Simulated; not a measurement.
TiS₂ (CdI2 type, P-3m1), the unnamed program at the LDA level (PAW), all energies at zero smearing, with the estimated change up to a 700 eV cutoff added, with one set of potentials and settings (totals compare only within such a set). Cell of 3 atoms (1 Ti, 2 S): -4193.498 eV.

| element | reference phase | E (eV/atom) |
|---|---|---|
| Ti | P6/mmm, 3 atoms in the cell | -2450.3259 |
| S | Fddd, 32 atoms in the cell | -869.4931 |

Formation energy per atom, worked out: (-4193.498 − 1×(-2450.3259) − 2×(-869.4931))/3 = -1.395 eV/atom (-135 kJ per mol of atoms), at 0 K, without zero-point energy or fitted corrections.

Measured, for comparison: ΔH_f (eV/atom) -1.41 [room temperature; 298 K; as given in Yubo Zhang, Daniil A. Kitchaev, Julia Yang et al., npj Computational Materials (2018), doi:10.1038/s41524-018-0065-z] against -1.40. The calculation is for a static lattice.

The cell was relaxed with LDA under the symmetry of its start; phonons on a q-mesh show no instability. The run is not spin-polarised. A crystal of weakly bound layers computed without a dispersion correction: the cell and the soft elastic constants depend strongly on that. The references are the lowest solids computed at this level, not always the standard phases.

Potentials: the later of the program's two PAW sets.
